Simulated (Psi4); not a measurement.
# C3H6O (SMILES CC1CO1): M06-2X/def2-SVP

Aim: the vertical singlet–triplet gap of C3H6O at M06-2X/def2-SVP, from 2 runs. 

The calculation is run with Psi4 1.11.

1 further run of the same task is left out (set aside as unsound or not needed).

**Measured values to compare with.**

From NIST CCCBDB, for the gas: dipole moment 2.01 D.

The results are compared with them further down.

## 1. The molecule

The species is C3H6O (10 atoms), meant as a singlet with charge 0. As SMILES, `CC1CO1`. Geometry: relaxed at PBE0-D4/def2-TZVP.

Bond lengths: C1–C2 1.495 Å, C2–C3 1.459 Å, C2–O4 1.420 Å, C3–O4 1.418 Å, C1–H5 1.091 Å, C1–H6 1.093 Å, C1–H7 1.093 Å, C2–H8 1.090 Å, C3–H9 1.088 Å, C3–H10 1.087 Å. Some angles: C1–C2–C3 122.2°, C1–C2–O4 116.7°, C3–C2–O4 59.0°, C2–C3–O4 59.1°, C2–O4–C3 61.9°, C1–C2–H8 115.7°, C3–C2–H8 117.1°, O4–C2–H8 113.3°, C2–C1–H5 110.5°, C2–C1–H6 110.6°.

## 2. A single-point energy at M06-2X/def2-SVP

The input, c3h6o.xyz:

```xyz
10
C3H6O
C      0.210800     0.403200    -1.162600
C      0.448800    -0.233800     0.169000
C     -0.546800    -0.202400     1.234900
O     -0.330600    -1.380700     0.475800
H     -0.858600     0.462700    -1.372600
H      0.629100     1.412900    -1.185300
H      0.685000    -0.176600    -1.958300
H      1.492600    -0.328400     0.468200
H     -1.496300     0.297800     1.056000
H     -0.234000    -0.254600     2.274900
```

The input, c3h6o_ase.py:

```python
import numpy as np
from ase.calculators.psi4 import Psi4
from ase.io import read

atoms = read('c3h6o.xyz')
calc = Psi4(atoms=atoms, method='m06-2x', basis='def2-SVP', memory='1600MB', num_threads=1, charge=0, multiplicity=1, label='c3h6o', reference='rks')
calc.psi4.set_options({'puream': True, 'e_convergence': 1e-09, 'd_convergence': 1e-08, 'scf_type': 'pk', 'dft_radial_points': 99, 'dft_spherical_points': 590})
atoms.calc = calc

print(f'energy: {atoms.get_potential_energy():.6f} eV')
```

Started as:

```
$ python c3h6o_ase.py
```

c3h6o.dat:

```text
[...]
  Running in c1 symmetry.
[...]
  Nuclear repulsion =  125.391482088641467
[...]
  Multiplicity = 1
[...]
  Nalpha       = 16
  Nbeta        = 16
[...]
    Number of basis functions: 86
[...]
   @RKS iter   1:  -192.71627767190230   -1.55681e-01   6.21213e-03 DIIS/ADIIS
[...]
   @RKS iter  11:  -192.87008999580934   -1.62004e-11   9.46253e-09 DIIS
[...]
    Orbital Energies [Eh]
    ---------------------
    Doubly Occupied:
       1A    -19.635945     2A    -10.603275     3A    -10.597708
       4A    -10.550280     5A     -1.184349     6A     -0.835544
       7A     -0.741988     8A     -0.675139     9A     -0.588124
      10A     -0.542007    11A     -0.496447    12A     -0.471343
      13A     -0.440342    14A     -0.430151    15A     -0.361217
      16A     -0.341926
[...]
  @RKS Final Energy:  -192.87008999580934
   => Energetics <=
    Nuclear Repulsion Energy =            125.3914820886414674
    One-Electron Energy =                -508.8442991308936598
    Two-Electron Energy =                 203.6050770184748160
    DFT Exchange-Correlation Energy =     -13.0223499720319502
    Empirical Dispersion Energy =           0.0000000000000000
    VV10 Nonlocal Energy =                  0.0000000000000000
    Total Energy =                       -192.8700899958093373
[...]
 Multipole Moments:
 ------------------------------------------------------------------------------------
     Multipole            Electronic (a.u.)      Nuclear  (a.u.)        Total (a.u.)
 ------------------------------------------------------------------------------------
 L = 1.  Multiply by 2.5417464519 to convert [e a0] to [Debye]
 Dipole X            :         -0.3655833            0.5629012            0.1973179
 Dipole Y            :         -2.5856331            3.3609665            0.7753334
 Dipole Z            :          1.6617742           -1.6188762            0.0428980
 Magnitude           :                                                    0.8011969
[...]
```

Standard output:

```text
energy: -5248.262471 eV
```

Run time: 54 s. Hardware: 1 thread of Intel Xeon Platinum 8259CL at 2.50GHz (Skylake/Cascade Lake), shared host; peak memory 0.96 GiB.

## 3. The triplet: energy and forces at UM06-2X/def2-SVP

The input, input.inp:

```
memory 1.6 GB

molecule {
  0 3
  C
  C 1 1.495183
  C 2 1.458886 1 122.20106
  O 3 1.418226 2 59.13745 1 103.93334
  H 1 1.091447 2 110.5205 4 43.24521
  H 1 1.093153 5 108.69779 2 -121.49635
  H 1 1.092782 5 108.30038 6 -117.09148
  H 2 1.089949 4 113.33883 3 108.58394
  H 3 1.088005 4 115.27681 2 110.06305
  H 3 1.087276 9 115.4942 4 -138.57538
  symmetry c1
}

set basis def2-SVP
set reference uks
set puream true
set e_convergence 1e-09
set d_convergence 1e-08
set scf_type pk
set dft_radial_points 99
set dft_spherical_points 590
set maxiter 200

result, w = gradient('m06-2x', return_wfn=True)
oeprop(w, 'MULLIKEN_CHARGES', 'QUADRUPOLE', 'DIPOLE')
```

Started as:

```
$ psi4 input.inp input.out -n 1
```

input.out:

```text
[...]
  Running in c1 symmetry.
[...]
  Nuclear repulsion =  125.391482930400130
[...]
  Multiplicity = 3
[...]
  Nalpha       = 17
  Nbeta        = 15
[...]
    Number of basis functions: 86
[...]
   @UKS iter   1:  -192.36449324942549    1.96104e-01   6.83541e-03 ADIIS/DIIS
[...]
   @UKS iter  28:  -192.55917094505037   -1.41824e-11   7.55006e-09 DIIS
[...]
   @S^2 Observed:                2.005021077E+00
[...]
  @UKS Final Energy:  -192.55917094505037
   => Energetics <=
    Nuclear Repulsion Energy =            125.3914829304001302
    One-Electron Energy =                -507.9735239806522600
    Two-Electron Energy =                 203.0297084402822634
    DFT Exchange-Correlation Energy =     -13.0068383350804861
    Empirical Dispersion Energy =           0.0000000000000000
    VV10 Nonlocal Energy =                  0.0000000000000000
    Total Energy =                       -192.5591709450503686
[...]
  -Total Gradient:
     Atom            X                  Y                   Z
    ------   -----------------  -----------------  -----------------
       1       -0.013385721821    -0.007484686927    -0.006016090327
       2        0.017239362647    -0.035092315526     0.028537411776
       3        0.155414333730     0.137108872584    -0.039952345747
       4       -0.152827314086    -0.101010303016     0.021348477614
       5       -0.000447963086     0.005160623147     0.001870974522
       6        0.006075061569     0.001368887488    -0.001775995888
       7       -0.003151690810    -0.004270023229     0.007070872571
       8       -0.005336269917    -0.005963919958    -0.003270739002
       9       -0.003484127829     0.006972208397    -0.003680858786
      10       -0.000111937589     0.003234335519    -0.004122127041
[...]
 Multipole Moments:
 ------------------------------------------------------------------------------------
     Multipole            Electronic (a.u.)      Nuclear  (a.u.)        Total (a.u.)
 ------------------------------------------------------------------------------------
 L = 1.  Multiply by 2.5417464519 to convert [e a0] to [Debye]
 Dipole X            :          2.4586145           -2.5460985           -0.0874840
 Dipole Y            :          0.4857002            0.0130041            0.4987043
 Dipole Z            :          2.4221623           -2.7840482           -0.3618859
 Magnitude           :                                                    0.6223511
 L = 2.  Multiply by 1.3450342976 to convert [e a0^2] to [Debye ang]
 Quadrupole XX       :        -59.0691745           38.7617286          -20.3074459
 Quadrupole XY       :          1.1266660           -1.9992910           -0.8726250
[...]
```

Wall time 3.2 min (1 thread of Intel Xeon Platinum 8259CL at 2.50GHz (Skylake/Cascade Lake), shared host); peak memory 0.96 GiB.

## 4. Summary of results

At M06-2X/def2-SVP:

```
                                        quantity          value
                           singlet: total energy  -192.87009 Eh
                          singlet: dipole moment         2.04 D
                            singlet: HOMO energy       -9.30 eV
                            singlet: LUMO energy        2.98 eV
                          singlet: HOMO–LUMO gap       12.28 eV
                           triplet: total energy  -192.55917 Eh
                          triplet: dipole moment         1.58 D
     triplet: HOMO energy (highest over α and β)       -0.62 eV
                                   triplet: ⟨S²⟩          2.005
               triplet: largest force on an atom    10.853 eV/Å
vertical energy of the triplet above the singlet       8.461 eV
```

In words: At this shape the triplet lies 8.46 eV (816 kJ/mol) above the singlet. At M06-2X/def2-SVP: Experiment gives 2.01 D for the dipole moment (NIST CCCBDB), so the computed value is 0.03 D (1.3 %) too high. Mulliken charges (triplet) run from -0.27 on C3 to +0.09 on H10; they depend strongly on the basis.
